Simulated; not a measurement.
How the band gap of SbSI (Pnma, No. 62) moves with the method

The reference, 1.88 eV (measured, temperature not stated, not corrected to a static lattice, indirect; as tabulated in Butler et al. (2014), arXiv:1412.6929), is not set against levels without spin–orbit coupling, which matters for this solid.

```tsv
level (code)	value (eV)	cell (Å³/atom)
HSE06	2.36	32.87
G0W0@PBEsol	2.16 ± 0.004	29.73
G0W0@PBEsol+SOC	…	29.73
```

What belongs in the gaps?


- G0W0@PBEsol+SOC, value (eV): 2.00 ± 0.004

Computed values are for a static lattice. Levels without +SOC have no spin–orbit coupling; where heavier elements are present it shifts gaps, mostly down, and can invert bands.  A ± on a computed value is a rough bar: the spread of its extrapolation, a floor set from checks against published values, or a statistical error. HSE06: the cell comes from a level without a dispersion term, which matters for the spacing of layers, chains or molecules. Values are at the measured cell; HSE06 at the level's own equilibrium cell. The program's density-functional and Hartree–Fock values are scalar-relativistic unless marked +SOC, with PAW data made under PBE.
